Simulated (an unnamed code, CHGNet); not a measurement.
**Wurtzite CdSe, enthalpy of formation**

Reference value: -0.75 eV/atom (measured, 298 K, not corrected to a static lattice; as tabulated in Zhang et al. (2018), doi:10.1038/s41524-018-0065-z).

```json
[
 {"level (code)": "CHGNet-r²SCAN (CHGNet)", "value (eV/atom)": "-0.736", "difference (eV/atom)": "+0.014"},
 {"level (code)": "LDA (unnamed code)", "value (eV/atom)": "-0.545", "difference (eV/atom)": "+0.205"},
 {"level (code)": "PBE (unnamed code)", "value (eV/atom)": "-0.632", "difference (eV/atom)": "+0.118"},
 {"level (code)": "PBEsol (unnamed code)", "value (eV/atom)": "-0.570", "difference (eV/atom)": "+0.180"},
 {"level (code)": "PBE-D3(BJ) (unnamed code)", "value (eV/atom)": "-0.557", "difference (eV/atom)": "+0.193"},
 {"level (code)": "PBE-D4 (unnamed code)", "value (eV/atom)": "-0.562", "difference (eV/atom)": "+0.188"},
 {"level (code)": "rVV10 (unnamed code)", "value (eV/atom)": "-0.570", "difference (eV/atom)": "+0.180"},
 {"level (code)": "r²SCAN (unnamed code)", "value (eV/atom)": "-0.765", "difference (eV/atom)": "-0.015"},
 {"level (code)": "HSE06 (unnamed code)", "value (eV/atom)": "-0.759", "difference (eV/atom)": "-0.009"}
]
```

Nearest, and too close to rank with a margin of 0.030 eV/atom (twice that across the reference) picked here for doubts on the reference and the settings, and for temperature and zero-point motion: HSE06 (-0.009 eV/atom), CHGNet-r²SCAN (+0.014 eV/atom), r²SCAN (-0.015 eV/atom). LDA (+0.205 eV/atom) lies farthest from it. Within 0.05 eV/atom: CHGNet-r²SCAN, r²SCAN, HSE06. The least costly first-principles kind among them: DFT without exact exchange (r²SCAN).

The reference has no zero-point or thermal correction, while the calculations are for a static lattice, so the differences are not the levels' errors alone.  HSE06: hybrids on metals are sensitive to the k mesh and can open a false gap. For CdSe, each level is taken at its own relaxed cell, except PBE-D4, which is taken at the PBE-D3(BJ) cell. The unnamed code's density-functional and Hartree–Fock values are scalar-relativistic unless marked +SOC, with PAW data made under PBE.

Machine-learned potentials (CHGNet-r²SCAN) are trained on DFT data, which may include these solids.

Differences are worked out from the printed values.

The unnamed code is a quantum-chemistry and plane-wave program.
